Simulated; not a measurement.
# LiPH2 (triplet): the correlation ladder at distance P1–H4 = 1.308 Å, 6-31G, part 2 of 2

Gaussian basis; 6-31G, core rule «outside noble gas», up to 6 orbitals frozen. Earlier steps stand in the parts before.

## Step 8: CCSDT(Q) on UHF

in.yaml reads:

```yaml
crystal:
  periodic: [false, false, false]
  atoms:
    - {symbol: P, position_ang: [0.000000, 0.024597, 0.489749]}
    - {symbol: Li, position_ang: [0.000000, -0.003832, -2.576655]}
    - {symbol: H, position_ang: [0.000000, 0.501578, 1.837675]}
    - {symbol: H, position_ang: [0.000000, -1.231047, 0.856114]}
basis:
  gaussian: {orbitals: 6-31G}
magnetization: {spin_polarized: true, initial_magnetization: 2}
correlation: {method: ccsdt_q, electrons: outside_noble_gas}
```

Launch:

```console
$ dft run in.yaml --threads 1 --pin off --events-out ev --progress --plain --max-ram 2393MiB
```

Log (excerpt; [...] marks lines left out):

```text
Functional definition: HF
  name "HF"
  cite "Fock, Z. Phys. 61, 126 (1930) doi:10.1007/BF01340294"
  parent pbe
[...]
535 factors; integrals over basis functions are off by at most 1.4e-7 eV
[...]
mean field -9503.13926502 eV, -349.2339265303 hartree, gradient 2.0e-6 eV, S^2 2.006989; 2 other end points of the search recorded, 0 dependent functions left out
determinant -9503.13926502 eV, -349.2339265303 hartree, with singles and doubles -9504.89552429 eV, -349.2984678681 hartree
determinant -9501.55073696 eV, -349.1755492010 hartree, with singles and doubles -9503.31488314 eV, -349.2403803773 hartree
determinant -9501.41233188 eV, -349.1704629079 hartree, with singles and doubles -9503.17798395 eV, -349.2353494248 hartree
6 core orbitals not correlated: weight in the atoms' cores, before any rotation towards them, 1.000 or more for the frozen orbitals, at most 0.000 for the correlated occupied ones
reference -9503.13926502 eV, -349.2339265303 hartree; 5, 3 occupied and 15, 17 virtual orbitals, 535 factors
second order -1.29377480 eV of doubles, -0.00000000 eV of singles
cycle   1  -1.60244204 eV  change   -3.1e-1 eV  update   4.8e-2
[...]
cycle  15  -1.78007336 eV  change    2.6e-7 eV  update   2.7e-7
perturbative correction -0.00085553 eV, -0.0000314403 hartree
Total energy: -9504.92019391 eV, -349.2993744600 hartree
```

Run time: 2.4 s. Hardware: 1 thread of Intel Xeon at 2.60GHz, shared host.

From the report: ⟨S²⟩ of the determinant 2.007 (pure triplet: 2.00); correlation -1.7809 eV; T1 0.010; largest double amplitude 0.05.

## Step 9: CASSCF and MRCISD+Q, 4 electrons in 4 orbitals

Changes to in.yaml since step 8:

```diff
@@ -9,3 +9,3 @@
   gaussian: {orbitals: 6-31G}
-magnetization: {spin_polarized: true, initial_magnetization: 2}
-correlation: {method: ccsdt_q, electrons: outside_noble_gas}
+magnetization: {spin_polarized: false, initial_magnetization: 2}
+correlation: {method: fic_mrcisd_q, electrons: outside_noble_gas, active_space: {window: {electrons: 4, orbitals: 4}}}
```

The command is unchanged.

Log (excerpt; [...] marks lines left out):

```text
Functional definition: HF
  name "HF"
  cite "Fock, Z. Phys. 61, 126 (1930) doi:10.1007/BF01340294"
  parent pbe
[...]
330 factors; integrals over basis functions are off by at most 2.5e-4 eV
[...]
mean field -9503.09105604 eV, -349.2321548830 hartree, gradient 3.8e-6 eV, S^2 2.000000; 2 other end points of the search recorded, 0 dependent functions left out
reference -9503.09105604 eV, -349.2321548830 hartree; 11, 9 occupied and 15, 17 virtual orbitals, 330 factors
state -9503.58305757 eV, -349.2502356058 hartree
contracted CI cycle   1: correlation 0.00000000 eV, 0.0000000000 hartree, residual 7.57e0 eV
contracted CI cycle   2: correlation -1.23096581 eV, -0.0452371592 hartree, residual 1.47e0 eV
contracted CI cycle   3: correlation -1.28506108 eV, -0.0472251236 hartree, residual 4.86e-1 eV
contracted CI cycle   4: correlation -1.29063832 eV, -0.0474300834 hartree, residual 1.79e-1 eV
contracted CI cycle   5: correlation -1.29140657 eV, -0.0474583160 hartree, residual 6.57e-2 eV
contracted CI cycle   6: correlation -1.29152912 eV, -0.0474628196 hartree, residual 2.39e-2 eV
contracted CI cycle   7: correlation -1.29154410 eV, -0.0474633702 hartree, residual 8.64e-3 eV
contracted CI cycle   8: correlation -1.29154595 eV, -0.0474634382 hartree, residual 3.27e-3 eV
contracted CI cycle   9: correlation -1.29154622 eV, -0.0474634482 hartree, residual 1.15e-3 eV
state -9503.58305757 eV, -349.2502356058 hartree; corrected -9504.92106529 eV, -349.2994064824 hartree
Total energy: -9504.92106529 eV, -349.2994064824 hartree
```

Run time: 0.57 s. Hardware: 1 thread of Intel Xeon at 2.60GHz, shared host.

From the report: 18 determinants; active occupations 1.97, 1.00, 1.00, 0.03.

## Step 10: CASSCF and NEVPT2, 4 electrons in 4 orbitals

Changes to in.yaml since step 9:

```diff
@@ -10,2 +10,2 @@
 magnetization: {spin_polarized: false, initial_magnetization: 2}
-correlation: {method: fic_mrcisd_q, electrons: outside_noble_gas, active_space: {window: {electrons: 4, orbitals: 4}}}
+correlation: {method: sc_nevpt2, electrons: outside_noble_gas, active_space: {window: {electrons: 4, orbitals: 4}}}
```

Launched as before.

Log:

```text
Functional definition: HF
  name "HF"
  cite "Fock, Z. Phys. 61, 126 (1930) doi:10.1007/BF01340294"
  parent pbe
  exchange = exact_x
  correlation = 0
330 factors; integrals over basis functions are off by at most 2.5e-4 eV
mean field evaluation 1: about -9502.5817 eV, gradient 7.7e0 eV
mean field evaluation 2: about -9502.6296 eV, gradient 7.9e0 eV
mean field evaluation 4: about -9503.0855 eV, gradient 4.0e-1 eV
mean field evaluation 8: about -9503.0906 eV, gradient 1.3e-1 eV
mean field evaluation 16: about -9502.9626 eV, gradient 1.3e0 eV
mean field -9503.09105604 eV, -349.2321548830 hartree, gradient 3.8e-6 eV, S^2 2.000000; 2 other end points of the search recorded, 0 dependent functions left out
reference -9503.09105604 eV, -349.2321548830 hartree; 11, 9 occupied and 15, 17 virtual orbitals, 330 factors
state -9503.58305757 eV, -349.2502356058 hartree
state -9503.58305757 eV, -349.2502356058 hartree; corrected -9504.54906383 eV, -349.2857356811 hartree
Total energy: -9504.54906383 eV, -349.2857356811 hartree
```

Run time: 0.36 s. Hardware: 1 thread of Intel Xeon at 2.60GHz, shared host.

From the report: 18 determinants; active occupations 1.97, 1.00, 1.00, 0.03.

## Step 11: Full CI

Changes to in.yaml since step 10:

```diff
@@ -10,2 +10,2 @@
 magnetization: {spin_polarized: false, initial_magnetization: 2}
-correlation: {method: sc_nevpt2, electrons: outside_noble_gas, active_space: {window: {electrons: 4, orbitals: 4}}}
+correlation: {method: fci, electrons: outside_noble_gas}
```

Same command.

Log:

```text
Functional definition: HF
  name "HF"
  cite "Fock, Z. Phys. 61, 126 (1930) doi:10.1007/BF01340294"
  parent pbe
  exchange = exact_x
  correlation = 0
535 factors; integrals over basis functions are off by at most 1.4e-7 eV
mean field evaluation 1: about -9502.5817 eV, gradient 7.7e0 eV
mean field evaluation 2: about -9502.6296 eV, gradient 7.9e0 eV
mean field evaluation 4: about -9503.0855 eV, gradient 4.0e-1 eV
mean field evaluation 8: about -9503.0906 eV, gradient 1.3e-1 eV
mean field evaluation 16: about -9502.9623 eV, gradient 1.3e0 eV
mean field -9503.09111714 eV, -349.2321571284 hartree, gradient 3.8e-6 eV, S^2 2.000000; 2 other end points of the search recorded, 0 dependent functions left out
mean field evaluation 32: about -9503.1355 eV, gradient 2.5e-1 eV
6 core orbitals not correlated: weight in the atoms' cores, before any rotation towards them, 1.000 or more for the frozen orbitals, at most 0.000 for the correlated occupied ones
reference -9503.09111714 eV, -349.2321571284 hartree; 5, 3 occupied and 15, 17 virtual orbitals, 535 factors
state -9504.92033672 eV, -349.2993797080 hartree
Total energy: -9504.92033672 eV, -349.2993797080 hartree
```

Run time: 46 s. Hardware: 1 thread of Intel Xeon at 2.60GHz, shared host; peak memory 1.1 GiB.

From the report: 11,708,928 determinants, symmetry A''.

## Step 12: How many determinants matter

Natural occupations of the FCI state about the gap (report; correlated orbitals 1 to 10): 1.981, 1.967, 1.961, 0.997, 0.996, 0.037, 0.026, 0.011, 0.006, 0.005. The count of effectively unpaired electrons, Σ n²(2 − n)², is 2.02; a single determinant of this spin has 2.

## Step 13: The ladder

The yardstick is full CI for this spin, exact in this basis with these frozen cores. Rows without a time come out of other runs: HF, MP2 and CCSD of CCSD(T), CCSDT of CCSDT(Q), CASSCF and MRCISD of the multireference runs. The times of RCCSD(T), UCCSD(T) include forces.

Differences are taken before rounding.

```
       method  energy from the lowest ROHF (meV)  from FCI (meV)    time
          ROHF                               0.0         +1829.3        
          UHF                             -48.1         +1781.1        
         RMP2                           -1333.6          +495.7        
         UMP2                           -1341.9          +487.4        
         CISD                           -1756.4           +72.9  0.48 s
        RCCSD                           -1804.5           +24.8        
        UCCSD                           -1804.4           +24.8        
     RCCSD(T)                           -1822.3            +7.0     1 s
     UCCSD(T)                           -1822.3            +7.0   0.9 s
      BCCD(T)                           -1822.1            +7.2  0.78 s
       RCCSDT                           -1828.1            +1.1        
       UCCSDT                           -1828.3            +1.0        
    RCCSDT(Q)                           -1829.0            +0.3   2.7 s
    UCCSDT(Q)                           -1829.1            +0.1   2.4 s
  CASSCF pair                            -492.0         +1337.3        
  NEVPT2 pair                           -1458.0          +371.3  0.36 s
  MRCISD pair                           -1783.5           +45.7        
MRCISD+Q pair                           -1830.0            -0.7  0.57 s
          FCI                           -1829.3               0    46 s
```

Among the levels timed on like hardware and quicker than the yardstick, those that no quicker one beats, quickest first: NEVPT2 pair (0.36 s, +371.3 meV); CISD (0.48 s, +72.9 meV); MRCISD+Q pair (0.57 s, -0.7 meV); UCCSDT(Q) (2.4 s, +0.1 meV). Runs this short are mostly start-up, so their order is noise.

## Step 14: Outcome

This closing draws on all 2 parts.

```
                         quantity                                                                                           value
          FCI from the ROHF energy                                                                                      -1.8293 eV
                    RMP2 from FCI                                                                                      +495.7 meV
                    UMP2 from FCI                                                                                      +487.4 meV
                   RCCSD from FCI                                                                                       +24.8 meV
                RCCSD(T) from FCI                                                                                        +7.0 meV
                UCCSD(T) from FCI                                                                                        +7.0 meV
               RCCSDT(Q) from FCI                                                                                        +0.3 meV
               UCCSDT(Q) from FCI                                                                                        +0.1 meV
             NEVPT2 pair from FCI                                                                                      +371.3 meV
           MRCISD+Q pair from FCI                                                                                        -0.7 meV
levels within 1 kcal/mol (43 meV)  RCCSD, UCCSD, RCCSD(T), UCCSD(T), BCCD(T), RCCSDT, UCCSDT, RCCSDT(Q), UCCSDT(Q), MRCISD+Q pair
                    T1 diagnostic                                                                                           0.014
   effectively unpaired electrons                                                                                            2.02
```

What this shows: RCCSD(T) misses by +7.0 meV, 0.4 % of the correlation energy. One determinant dominates. Of the multireference levels listed MRCISD+Q pair comes nearest in total energy (-0.7 meV), which doesn't show that its space is the better one. These misses are within one basis, not against nature; the frozen cores of restricted and unrestricted runs differ, which can shift their rows.

Levels on UHF freeze UHF's core orbitals, full CI those of ROHF, so the U rows can settle a little off it for that reason alone.

With open shells the CI space here admits some triples and quadruples, so it is larger than plain CISD.
